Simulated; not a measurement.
# NH₄+ with CH₃NO: structure and interaction energy

How do NH₄+ and CH₃NO sit together, how strongly do they interact, and which methods get it right?

Program: an electronic-structure code, Gaussian basis. Level of theory: PBE0-D4 structure, single points in def2-TZVPPD. These are calculated values, not measurements.

Levels: PBE-D4, revPBE-D4, BLYP-D4, r2SCAN-D4, B97M-V, PBE0-D4, B3LYP-D4, HSE06-D4, wB97X-V, wB97M-V, B2PLYP, Hartree-Fock, MP2, CCSD, CCSD(T). The reference is CCSD(T) extrapolated to the basis limit.

Cores are frozen in the correlated methods. B3LYP uses VWN-RPA correlation. B2PLYP carries no dispersion term here.

176 further runs of the same task are left out: 176 set aside as unsound or not needed. Runs told in other sessions of the task aren't counted.

### Step 1. The starting structure

The pair, from a GFN2-xTB docking trial: 11 atoms, charge 1, spin multiplicity 1.

Atoms are counted from 1 here; the program's logs count them from 0.

Bond lengths: N1–H2 1.023 Å, N1–H3 1.021 Å, N1–H4 1.023 Å, N1–H5 1.110 Å, N6–C7 1.318 Å, N6–H9 1.012 Å, N6–H10 1.007 Å, C7–O8 1.230 Å, C7–H11 1.099 Å. Angles: H2–N1–H3 109.8°, H2–N1–H4 109.3°, H2–N1–H5 109.0°, H3–N1–H4 109.7°, H3–N1–H5 111.2°, H4–N1–H5 107.8°, C7–N6–H9 119.2°, C7–N6–H10 122.5°, H9–N6–H10 118.3°, N6–C7–O8 123.5°, N6–C7–H11 114.9°, O8–C7–H11 121.6°.

Coordinates:

```xyz
11
CH7N2O
N     0.1356    0.0458   -2.2853
H    -0.0441    1.0065   -2.5871
H     1.0749   -0.2358   -2.5680
H    -0.5547   -0.5768   -2.7115
H     0.0125   -0.0152   -1.1840
N    -0.4175   -0.0605    2.4886
C     0.2104   -0.0097    1.3314
O    -0.3603   -0.0928    0.2449
H    -1.4231   -0.1748    2.5008
H     0.0660    0.0037    3.3695
H     1.3002    0.1096    1.4008
```

Atoms 1 to 5 are fragment A (NH₄+), the rest fragment B (CH₃NO).

### Step 2. A first relaxation in a small basis

Contents of pre/in.yaml:

```yaml
crystal:
  periodic: [false, false, false]
  atoms:
    - {symbol: N, position_ang: [0.135600, 0.045800, -2.285300]}
    - {symbol: H, position_ang: [-0.044100, 1.006500, -2.587100]}
    - {symbol: H, position_ang: [1.074900, -0.235800, -2.568000]}
    - {symbol: H, position_ang: [-0.554700, -0.576800, -2.711500]}
    - {symbol: H, position_ang: [0.012500, -0.015200, -1.184000]}
    - {symbol: N, position_ang: [-0.417500, -0.060500, 2.488600]}
    - {symbol: C, position_ang: [0.210400, -0.009700, 1.331400]}
    - {symbol: O, position_ang: [-0.360300, -0.092800, 0.244900]}
    - {symbol: H, position_ang: [-1.423100, -0.174800, 2.500800]}
    - {symbol: H, position_ang: [0.066000, 0.003700, 3.369500]}
    - {symbol: H, position_ang: [1.300200, 0.109600, 1.400800]}
basis:
  gaussian: {orbitals: def2-SVP}
total_charge: 1
hamiltonian: {xc: pbe, dispersion: d4}
relax: {f_tol: 0.03, max_steps: 250}
```

Run with:

```
> dft run in.yaml --threads 4 --pin off --events-out ev --progress --plain --max-ram 9574MiB
```

Output, cut to the lines that bear on the results:

```text
Functional definition: PBE
  name "PBE"
  cite "Perdew, Burke & Ernzerhof, Phys. Rev. Lett. 77, 3865 (1996) doi:10.1103/PhysRevLett.77.3865"
  parent pbe
[...]
1051 factors; their error is unknown
[...]
mean field -6161.01559828 eV, -226.4131471505 hartree, gradient 5.6e-5 eV, S^2 0.000000; 0 other end points of the search recorded, 0 dependent functions left out
[...]
reference -6161.01563080 eV, -226.4131483457 hartree; 17, 17 occupied and 74, 74 virtual orbitals, 1051 factors
relax step   1: F+E_penalty+E_count = -6161.11637672 eV  Δ(F+E_penalty+E_count) = +0.000e0 eV  max|allowed force component| = 1.394e0 eV/Å  Δτ_max = 0.0000 Å  (28 SCF iters, accepted)
[...]
Atom 3 at    -0.487432    -0.581572    -2.732774 Å, force     0.000116    -0.000155    -0.001541 eV/Å
Atom 4 at    -0.073749     0.004359    -1.090952 Å, force     0.002054    -0.000125    -0.000061 eV/Å
Atom 5 at    -0.394004    -0.073600     2.473556 Å, force    -0.005156     0.001362     0.002449 eV/Å
Atom 6 at     0.141903     0.000681     1.257373 Å, force     0.010440    -0.001819     0.010783 eV/Å
Atom 7 at    -0.535087    -0.063121     0.207059 Å, force    -0.006166    -0.000296    -0.003134 eV/Å
Atom 8 at    -1.407084    -0.187906     2.582964 Å, force     0.001334    -0.000089    -0.001976 eV/Å
Atom 9 at     0.185967    -0.017604     3.313145 Å, force     0.001338    -0.000637     0.002938 eV/Å
Atom 10 at     1.252446     0.124881     1.247691 Å, force    -0.003651     0.001137    -0.005235 eV/Å
Dipole moment:     0.370234     0.050354    -0.695426 e Å
```

Wall time 8.5 s (4 threads of Arm Neoverse V1, shared host).

Along the way:

| step | energy from step 1 (eV) | largest force component (eV/Å) |
| --- | --- | --- |
| 1 | 0.0000 | 1.3937 |
| 2 | -0.0487 | 0.3427 |
| 3 | -0.0560 | 0.2765 |
| 4 | -0.0606 | 0.2368 |
| 5 | -0.0658 | 0.3069 |
| 6 | -0.0682 | 0.1077 |
| 7 | -0.0684 | 0.0690 |
| 8 | -0.0686 | 0.1332 |
| 9 | -0.0692 | 0.0108 |

Distances of close pairs at the start and the end, largest changes first:

| bond | before (Å) | after (Å) | change (Å) |
| --- | --- | --- | --- |
| N1–H5 | 1.110 | 1.162 | +0.052 |
| C7–O8 | 1.230 | 1.251 | +0.021 |
| C7–H11 | 1.099 | 1.118 | +0.019 |
| N6–H10 | 1.007 | 1.022 | +0.015 |
| N6–C7 | 1.318 | 1.331 | +0.014 |
| N6–H9 | 1.012 | 1.025 | +0.013 |
| N1–H3 | 1.021 | 1.032 | +0.012 |
| N1–H4 | 1.023 | 1.033 | +0.011 |

### Step 3. Relaxation at PBE0-D4

Contents of relax/in.yaml:

```yaml
crystal:
  periodic: [false, false, false]
  atoms:
    - {symbol: N, position_ang: [0.161162, 0.044797, -2.228350]}
    - {symbol: H, position_ang: [0.029098, 1.002703, -2.591144]}
    - {symbol: H, position_ang: [1.126680, -0.253618, -2.438469]}
    - {symbol: H, position_ang: [-0.487432, -0.581572, -2.732774]}
    - {symbol: H, position_ang: [-0.073749, 0.004359, -1.090952]}
    - {symbol: N, position_ang: [-0.394004, -0.073600, 2.473556]}
    - {symbol: C, position_ang: [0.141903, 0.000681, 1.257373]}
    - {symbol: O, position_ang: [-0.535087, -0.063121, 0.207059]}
    - {symbol: H, position_ang: [-1.407084, -0.187906, 2.582964]}
    - {symbol: H, position_ang: [0.185967, -0.017604, 3.313145]}
    - {symbol: H, position_ang: [1.252446, 0.124881, 1.247691]}
basis:
  gaussian: {orbitals: def2-TZVP}
total_charge: 1
hamiltonian: {xc: pbe0, dispersion: d4}
relax: {f_tol: 0.005, max_steps: 200}
```

Run with:

```
> dft run in.yaml --threads 4 --pin off --events-out ev --progress --plain --max-ram 9574MiB
```

Output, cut to the lines that bear on the results:

```text
Functional definition: PBE0
  name "PBE0"
  cite "Adamo & Barone, J. Chem. Phys. 110, 6158 (1999) doi:10.1063/1.478522"
[... 2 set-up lines as earlier in the session ...]
[...]
949 factors; their error is unknown
[...]
mean field -6168.29401040 eV, -226.6806238624 hartree, gradient 5.8e-5 eV, S^2 0.000000; 0 other end points of the search recorded, 0 dependent functions left out
[...]
Atom 7 at    -0.412293    -0.056473     0.227909 Å, force     0.002427     0.000851     0.002482 eV/Å
Atom 8 at    -1.415836    -0.203580     2.519366 Å, force     0.001926     0.000265    -0.001176 eV/Å
Atom 9 at     0.105852    -0.021041     3.332822 Å, force    -0.001543     0.000078    -0.002915 eV/Å
Atom 10 at     1.275946     0.144281     1.359750 Å, force    -0.001839     0.000869    -0.000367 eV/Å
Dipole moment:     0.336895     0.052484    -0.815730 e Å
```

Run time: 21 s. Hardware: 4 threads of Arm Neoverse V1, shared host.

Relaxation path: (the energy doesn't fall at every step)

| step | energy from step 1 (eV) | largest force component (eV/Å) |
| --- | --- | --- |
| 1 | 0.0000 | 0.8771 |
| 2 | -0.0488 | 0.2732 |
| 3 | -0.0537 | 0.1902 |
| 4 | -0.0571 | 0.1511 |
| 5 | -0.0207 | 1.2161 |
| 6 | -0.0600 | 0.0314 |
| 7 | -0.0606 | 0.0410 |
| 8 | 0.0463 | 1.8120 |
| 9 | -0.0609 | 0.0174 |
| 10 | -0.0609 | 0.0050 |
| 11 | -0.0609 | 0.0040 |

Distances of close pairs at the start and the end, largest changes first:

| bond | before (Å) | after (Å) | change (Å) |
| --- | --- | --- | --- |
| N1–H5 | 1.162 | 1.109 | -0.053 |
| C7–H11 | 1.118 | 1.098 | -0.020 |
| C7–O8 | 1.251 | 1.235 | -0.016 |
| N6–H9 | 1.025 | 1.009 | -0.016 |
| N6–H10 | 1.022 | 1.006 | -0.015 |
| N1–H2 | 1.033 | 1.019 | -0.014 |
| N1–H4 | 1.033 | 1.019 | -0.014 |
| N1–H3 | 1.032 | 1.018 | -0.014 |

The shortest distance between the fragments is H5–O8, 1.45 Å.

Counterpoise needs three runs a level at this geometry: the pair (ab), and each fragment in the basis of the whole pair, with ghost atoms in place of the other (a, b).

### Step 4. PBE-D4/def2-TZVPPD

Contents of ab/in.yaml:

```yaml
crystal:
  periodic: [false, false, false]
  atoms:
    - {symbol: N, position_ang: [0.141815, 0.042466, -2.253622]}
    - {symbol: H, position_ang: [-0.001684, 0.989757, -2.599229]}
    - {symbol: H, position_ang: [1.071131, -0.270496, -2.527075]}
    - {symbol: H, position_ang: [-0.548942, -0.568975, -2.686319]}
    - {symbol: H, position_ang: [0.011349, 0.013198, -1.152392]}
    - {symbol: N, position_ang: [-0.415267, -0.077845, 2.473636]}
    - {symbol: C, position_ang: [0.187828, 0.008708, 1.305252]}
    - {symbol: O, position_ang: [-0.412293, -0.056473, 0.227909]}
    - {symbol: H, position_ang: [-1.415836, -0.203580, 2.519366]}
    - {symbol: H, position_ang: [0.105852, -0.021041, 3.332822]}
    - {symbol: H, position_ang: [1.275946, 0.144281, 1.359750]}
basis:
  gaussian: {orbitals: "def2-TZVPPD.json"}
total_charge: 1
hamiltonian: {xc: pbe, dispersion: d4}
```

Contents of a/in.yaml:

```yaml
crystal:
  periodic: [false, false, false]
  atoms:
    - {symbol: N, position_ang: [0.141815, 0.042466, -2.253622]}
    - {symbol: H, position_ang: [-0.001684, 0.989757, -2.599229]}
    - {symbol: H, position_ang: [1.071131, -0.270496, -2.527075]}
    - {symbol: H, position_ang: [-0.548942, -0.568975, -2.686319]}
    - {symbol: H, position_ang: [0.011349, 0.013198, -1.152392]}
basis:
  gaussian:
    orbitals: "def2-TZVPPD.json"
    ghost_atoms:
      - {symbol: N, position_ang: [-0.415267, -0.077845, 2.473636]}
      - {symbol: C, position_ang: [0.187828, 0.008708, 1.305252]}
      - {symbol: O, position_ang: [-0.412293, -0.056473, 0.227909]}
      - {symbol: H, position_ang: [-1.415836, -0.203580, 2.519366]}
      - {symbol: H, position_ang: [0.105852, -0.021041, 3.332822]}
      - {symbol: H, position_ang: [1.275946, 0.144281, 1.359750]}
total_charge: 1
hamiltonian: {xc: pbe, dispersion: d4}
```

Contents of b/in.yaml:

```yaml
crystal:
  periodic: [false, false, false]
  atoms:
    - {symbol: N, position_ang: [-0.415267, -0.077845, 2.473636]}
    - {symbol: C, position_ang: [0.187828, 0.008708, 1.305252]}
    - {symbol: O, position_ang: [-0.412293, -0.056473, 0.227909]}
    - {symbol: H, position_ang: [-1.415836, -0.203580, 2.519366]}
    - {symbol: H, position_ang: [0.105852, -0.021041, 3.332822]}
    - {symbol: H, position_ang: [1.275946, 0.144281, 1.359750]}
basis:
  gaussian:
    orbitals: "def2-TZVPPD.json"
    ghost_atoms:
      - {symbol: N, position_ang: [0.141815, 0.042466, -2.253622]}
      - {symbol: H, position_ang: [-0.001684, 0.989757, -2.599229]}
      - {symbol: H, position_ang: [1.071131, -0.270496, -2.527075]}
      - {symbol: H, position_ang: [-0.548942, -0.568975, -2.686319]}
      - {symbol: H, position_ang: [0.011349, 0.013198, -1.152392]}
hamiltonian: {xc: pbe, dispersion: d4}
```

The basis file named in the input lies beside it (Basis Set Exchange, JSON).

The same command starts each run, in its folder.

Run with:

```
> dft run in.yaml --threads 4 --pin off --events-out ev --progress --plain --max-ram 9574MiB
```

Log of ab, cut to the lines that bear on the results:

```text
[... 4 set-up lines as earlier in the session ...]
[...]
1129 factors; their error is unknown
[...]
mean field -6168.31895149 eV, -226.6815404305 hartree, gradient 5.8e-5 eV, S^2 0.000000; 0 other end points of the search recorded, 0 dependent functions left out
reference -6168.31899749 eV, -226.6815421209 hartree; 17, 17 occupied and 253, 253 virtual orbitals, 1129 factors
Total energy: -6168.42081513 eV, -226.6852838502 hartree
```

Log of a, cut to the lines that bear on the results:

```text
[... 4 set-up lines as earlier in the session ...]
[...]
1086 factors; their error is unknown
[...]
mean field -1546.81892700 eV, -56.8445470959 hartree, gradient 6.7e-5 eV, S^2 0.000000; 0 other end points of the search recorded, 0 dependent functions left out
reference -1546.81894868 eV, -56.8445478924 hartree; 5, 5 occupied and 265, 265 virtual orbitals, 1086 factors
Total energy: -1546.82965456 eV, -56.8449413264 hartree
```

Output in b, cut to the lines that bear on the results:

```text
[... 4 set-up lines as earlier in the session ...]
[...]
1099 factors; their error is unknown
[...]
mean field -4619.92960387 eV, -169.7792814416 hartree, gradient 5.2e-5 eV, S^2 0.000000; 0 other end points of the search recorded, 0 dependent functions left out
reference -4619.92965013 eV, -169.7792831413 hartree; 12, 12 occupied and 258, 258 virtual orbitals, 1099 factors
Total energy: -4619.98972210 eV, -169.7814907456 hartree
```

Times: 2.2 s (ab), 1.5 s (a), 1.7 s (b) on 4 threads of Arm Neoverse V1, shared host.

Interaction energy, ab − a − b: -1601 meV.

### Step 5. r2SCAN-D4/def2-TZVPPD

Each input of step 4 (ab, a, b) changes in the same lines:

```diff
-hamiltonian: {xc: pbe, dispersion: d4}
+hamiltonian: {xc: r2scan, dispersion: d4}
```

Each run has its own folder and the same command.

Run with:

```
> dft run in.yaml --threads 4 --pin off --events-out ev --progress --plain --max-ram 9574MiB
```

Output in ab, cut to the lines that bear on the results:

```text
Functional definition: r2SCAN
  name "r2SCAN"
  cite "Furness, Kaplan, Ning, Perdew & Sun, J. Phys. Chem. Lett. 11, 8208 (2020) doi:10.1021/acs.jpclett.0c02405"
  cite "Furness, Kaplan, Ning, Perdew & Sun, J. Phys. Chem. Lett. 11, 9248 (2020) doi:10.1021/acs.jpclett.0c03077"
  parent r2scan
[...]
1129 factors; their error is unknown
[...]
mean field -6172.11700068 eV, -226.8211161637 hartree, gradient 4.0e-5 eV, S^2 0.000000; 0 other end points of the search recorded, 0 dependent functions left out
reference -6172.11701452 eV, -226.8211166726 hartree; 17, 17 occupied and 253, 253 virtual orbitals, 1129 factors
Total energy: -6172.14460224 eV, -226.8221305024 hartree
```

Output in a, cut to the lines that bear on the results:

```text
[... 5 set-up lines as earlier in the session ...]
[...]
1086 factors; their error is unknown
[...]
mean field -1547.89359989 eV, -56.8840405961 hartree, gradient 3.7e-5 eV, S^2 0.000000; 0 other end points of the search recorded, 0 dependent functions left out
reference -1547.89360585 eV, -56.8840408149 hartree; 5, 5 occupied and 265, 265 virtual orbitals, 1086 factors
Total energy: -1547.89616109 eV, -56.8841347184 hartree
```

Output in b, cut to the lines that bear on the results:

```text
[... 5 set-up lines as earlier in the session ...]
[...]
1099 factors; their error is unknown
[...]
mean field -4622.63319813 eV, -169.8786366980 hartree, gradient 3.8e-5 eV, S^2 0.000000; 0 other end points of the search recorded, 0 dependent functions left out
reference -4622.63321268 eV, -169.8786372328 hartree; 12, 12 occupied and 258, 258 virtual orbitals, 1099 factors
Total energy: -4622.64729665 eV, -169.8791548088 hartree
```

Times: 3.9 s (ab), 2.4 s (a), 3.5 s (b) on 4 threads of Arm Neoverse V1, shared host.

Interaction energy, ab − a − b: -1601 meV.

### Step 6. PBE0-D4/def2-TZVPPD

ab/in.yaml, as its differences from that of step 5:

```diff
@@ -17,2 +17,3 @@
 total_charge: 1
-hamiltonian: {xc: r2scan, dispersion: d4}
+hamiltonian: {xc: pbe0, dispersion: d4}
+output: {orbitals: {seedname: orbitals}}
```

a/in.yaml, as its differences from that of step 5:

```diff
@@ -19,2 +19,2 @@
 total_charge: 1
-hamiltonian: {xc: r2scan, dispersion: d4}
+hamiltonian: {xc: pbe0, dispersion: d4}
```

b/in.yaml, as its differences from that of step 5:

```diff
@@ -18,2 +18,2 @@
       - {symbol: H, position_ang: [0.011349, 0.013198, -1.152392]}
-hamiltonian: {xc: r2scan, dispersion: d4}
+hamiltonian: {xc: pbe0, dispersion: d4}
```

Each run has its own folder and the same command.

Run with:

```
> dft run in.yaml --threads 4 --pin off --events-out ev --progress --plain --max-ram 9574MiB
```

Output in ab, cut to the lines that bear on the results:

```text
[... 5 set-up lines as earlier in the session ...]
[...]
1129 factors; their error is unknown
[...]
mean field -6168.51864667 eV, -226.6888790931 hartree, gradient 6.7e-5 eV, S^2 0.000000; 0 other end points of the search recorded, 0 dependent functions left out
reference -6168.51867945 eV, -226.6888802977 hartree; 17, 17 occupied and 253, 253 virtual orbitals, 1129 factors
Total energy: -6168.60380340 eV, -226.6920085450 hartree
```

a printed, cut to the lines that bear on the results:

```text
[... 5 set-up lines as earlier in the session ...]
[...]
1086 factors; their error is unknown
[...]
mean field -1547.01300297 eV, -56.8516792562 hartree, gradient 6.0e-5 eV, S^2 0.000000; 0 other end points of the search recorded, 0 dependent functions left out
reference -1547.01301908 eV, -56.8516798483 hartree; 5, 5 occupied and 265, 265 virtual orbitals, 1086 factors
Total energy: -1547.02159762 eV, -56.8519951035 hartree
```

Output in b, cut to the lines that bear on the results:

```text
[... 5 set-up lines as earlier in the session ...]
[...]
1099 factors; their error is unknown
[...]
mean field -4619.91168125 eV, -169.7786227974 hartree, gradient 3.4e-5 eV, S^2 0.000000; 0 other end points of the search recorded, 0 dependent functions left out
reference -4619.91171393 eV, -169.7786239984 hartree; 12, 12 occupied and 258, 258 virtual orbitals, 1099 factors
Total energy: -4619.96060107 eV, -169.7804205677 hartree
```

Times: 2.5 s (ab), 1.5 s (a), 2 s (b) on 4 threads of Arm Neoverse V1, shared host.

E(ab) − E(a) − E(b) = -1622 meV.

Fields of ab:

The fields below are evaluated on a grid from the run's orbitals.

Frontier orbitals at PBE0-D4/def2-TZVPPD, with the share of their density that lies nearest to each atom:

| orbital | energy (eV) | lies on |
| --- | --- | --- |
| HOMO-1 | -12.95 | O8 68 %; H11 12 % |
| HOMO | -12.84 | N6 46 %; O8 37 %; H9, H10 about 6 % each |
| LUMO | -4.44 | H2, H3, H4 about 26 % each; N1 7 %; H5 6 % |

ELF in a plane through or near 8 of the atoms.

Values, 10 rows by 14 columns:
```
0.00 0.00 0.00 0.00 0.00 0.00 0.00 0.00 0.00 0.00 0.00 0.00 0.00 0.00
0.00 0.00 0.00 0.00 0.00 0.00 0.00 0.00 0.00 0.00 0.00 0.00 0.00 0.00
0.00 0.00 0.00 0.00 0.01 0.00 0.01 0.10 0.02 0.05 0.36 0.01 0.00 0.00
0.00 0.00 0.00 0.40 0.62 0.05 0.13 0.77 0.19 0.59 0.99 0.25 0.00 0.00
0.00 0.00 0.02 0.50 0.78 0.76 0.43 0.54 0.50 0.58 0.70 0.23 0.01 0.00
0.00 0.00 0.02 0.43 0.56 0.94 0.46 0.75 0.36 0.89 0.78 0.96 0.12 0.00
0.00 0.00 0.01 0.64 0.90 0.27 0.03 0.11 0.98 0.50 0.42 0.89 0.05 0.00
0.00 0.00 0.00 0.14 0.33 0.01 0.00 0.40 1.00 0.87 0.00 0.01 0.00 0.00
0.00 0.00 0.00 0.00 0.00 0.00 0.00 0.06 0.70 0.26 0.00 0.00 0.00 0.00
0.00 0.00 0.00 0.00 0.00 0.00 0.00 0.00 0.00 0.00 0.00 0.00 0.00 0.00
```
The map spans 11.8 Å across and 8.0 Å up, centred on the molecule. Atoms in the plane (x, y in Å): N1 (-2.3, 0.0), H5 (-1.1, 0.1), N6 (2.5, 0.2), C7 (1.3, -0.3), O8 (0.3, 0.4), H9 (2.6, 1.2), H10 (3.3, -0.4), H11 (1.2, -1.4).

log10 of the density (e/Å³) in the same plane.

Values, 10 rows by 14 columns:
```
-4.0 -4.0 -4.0 -4.0 -4.0 -4.0 -4.0 -4.0 -4.0 -4.0 -4.0 -4.0 -4.0 -4.0
-4.0 -4.0 -4.0 -4.0 -4.0 -4.0 -4.0 -3.7 -3.7 -3.7 -3.6 -4.0 -4.0 -4.0
-4.0 -4.0 -4.0 -3.2 -2.9 -3.3 -2.9 -2.4 -2.6 -2.4 -2.1 -2.9 -4.0 -4.0
-4.0 -4.0 -3.0 -1.6 -1.1 -1.7 -1.5 -0.7 -1.3 -0.8 -0.3 -1.8 -3.4 -4.0
-4.0 -4.0 -2.4 -0.8  0.3 -0.2 -0.3  1.2 -0.1  0.1  0.4 -1.0 -2.7 -4.0
-4.0 -4.0 -2.3 -0.6  1.4  0.2 -0.4  0.4  0.9  0.4  0.4 -0.5 -2.3 -4.0
-4.0 -4.0 -2.7 -1.1 -0.3 -1.0 -1.6 -1.0  0.2 -0.4 -0.9 -1.3 -2.7 -4.0
-4.0 -4.0 -3.6 -2.4 -2.0 -2.6 -3.0 -1.7 -0.7 -1.2 -2.4 -2.9 -3.9 -4.0
-4.0 -4.0 -4.0 -3.8 -3.5 -4.0 -3.9 -2.7 -2.1 -2.4 -3.3 -4.0 -4.0 -4.0
-4.0 -4.0 -4.0 -4.0 -4.0 -4.0 -4.0 -4.0 -3.7 -3.8 -4.0 -4.0 -4.0 -4.0
```
The map spans 11.8 Å across and 8.0 Å up, centred on the molecule. Atoms in the plane (x, y in Å): N1 (-2.3, 0.0), H5 (-1.1, 0.1), N6 (2.5, 0.2), C7 (1.3, -0.3), O8 (0.3, 0.4), H9 (2.6, 1.2), H10 (3.3, -0.4), H11 (1.2, -1.4).

On the surface of density 0.002 e/bohr³ the electrostatic potential runs from 2.87 V near O8 to 6.96 V near H3.

### Step 7. B3LYP-D4/def2-TZVPPD

ab/in.yaml, as its differences from that of step 6:

```diff
@@ -17,3 +17,2 @@
 total_charge: 1
-hamiltonian: {xc: pbe0, dispersion: d4}
-output: {orbitals: {seedname: orbitals}}
+hamiltonian: {xc: {name: B3LYP}, dispersion: d4}
```

a/in.yaml, as its differences from that of step 6:

```diff
@@ -19,2 +19,2 @@
 total_charge: 1
-hamiltonian: {xc: pbe0, dispersion: d4}
+hamiltonian: {xc: {name: B3LYP}, dispersion: d4}
```

b/in.yaml, as its differences from that of step 6:

```diff
@@ -18,2 +18,2 @@
       - {symbol: H, position_ang: [0.011349, 0.013198, -1.152392]}
-hamiltonian: {xc: pbe0, dispersion: d4}
+hamiltonian: {xc: {name: B3LYP}, dispersion: d4}
```

One command serves all of them, each in its own folder.

Run with:

```
> dft run in.yaml --threads 4 --pin off --events-out ev --progress --plain --max-ram 9574MiB
```

ab printed, cut to the lines that bear on the results:

```text
Functional definition: B3LYP
  name "B3LYP"
  cite "Stephens, Devlin, Chabalowski & Frisch, J. Phys. Chem. 98, 11623 (1994) doi:10.1021/j100096a001"
  cite "Becke, Phys. Rev. A 38, 3098 (1988) doi:10.1103/PhysRevA.38.3098"
  cite "Lee, Yang & Parr, Phys. Rev. B 37, 785 (1988) doi:10.1103/PhysRevB.37.785"
  cite "Vosko, Wilk & Nusair, Can. J. Phys. 58, 1200 (1980) doi:10.1139/p80-159"
[...]
1129 factors; their error is unknown
[...]
mean field -6175.69892840 eV, -226.9527495796 hartree, gradient 2.7e-5 eV, S^2 0.000000; 0 other end points of the search recorded, 0 dependent functions left out
reference -6175.69919073 eV, -226.9527592202 hartree; 17, 17 occupied and 253, 253 virtual orbitals, 1129 factors
Total energy: -6175.85926558 eV, -226.9586418624 hartree
```

Log of a, cut to the lines that bear on the results:

```text
[... 6 set-up lines as earlier in the session ...]
[...]
1086 factors; their error is unknown
[...]
mean field -1548.93334070 eV, -56.9222503659 hartree, gradient 8.9e-5 eV, S^2 0.000000; 0 other end points of the search recorded, 0 dependent functions left out
reference -1548.93347998 eV, -56.9222554844 hartree; 5, 5 occupied and 265, 265 virtual orbitals, 1086 factors
Total energy: -1548.95047071 eV, -56.9228798821 hartree
```

Log of b, cut to the lines that bear on the results:

```text
[... 6 set-up lines as earlier in the session ...]
[...]
1099 factors; their error is unknown
[...]
mean field -4625.22286860 eV, -169.9738053325 hartree, gradient 1.7e-5 eV, S^2 0.000000; 0 other end points of the search recorded, 0 dependent functions left out
reference -4625.22310363 eV, -169.9738139694 hartree; 12, 12 occupied and 258, 258 virtual orbitals, 1099 factors
Total energy: -4625.31968604 eV, -169.9773633077 hartree
```

Times: 2.7 s (ab), 1.7 s (a), 2.4 s (b) on 4 threads of Arm Neoverse V1, shared host.

Interaction energy, ab − a − b: -1589 meV.

(Part 1 of 4 ends here.)
